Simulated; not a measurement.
According to the unnamed program at the PBEsol level (PAW), W in the bcc (W type) structure (Im-3m) relaxes to a = 3.155 Å.

Electronic character: metallic (no gap).

Measured, for comparison: a (Å) 3.160 [static lattice; 0 K; as given in Daniel Mejia-Rodriguez, S. B. Trickey, Physical review. B. (2018), arXiv:1807.09216] against 3.155. The calculation is for a static lattice.

Symmetry was held in the PBEsol relaxation. The run is not spin-polarised. Scalar-relativistic: spin–orbit coupling is off unless named, which matters more the heavier the elements.

Potentials: the earlier of the program's two PAW sets. The files were generated under PBE; for other functionals the program regenerates the frozen cores, and for LDA and PBEsol the local potential too.
